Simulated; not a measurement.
Q: MgB₂ in space group P6/mmm (No. 191; Mg on 1a, B on 2d) is relaxed with DFT-PBE with PAW potentials. What lattice parameters of the conventional cell result?

A: a = 3.072 Å, c = 3.536 Å.

Q: Is it a metal or does it have a gap at this level?

A: No gap at this level.

Measured, for comparison: a (Å) 3.083 [room temperature; 300 K; as given in I. Loa, K. Kunc, K. Syassen et al., Physical review. B, Condensed matter (2002), arXiv:cond-mat/0206051] against 3.072; c (Å) 3.521 [room temperature; 300 K; as given in I. Loa, K. Kunc, K. Syassen et al., Physical review. B, Condensed matter (2002), arXiv:cond-mat/0206051] against 3.536. The calculation is for a static lattice.

The cell was relaxed with PBE under the symmetry of its start.

Potentials: the later of the program's two PAW sets.
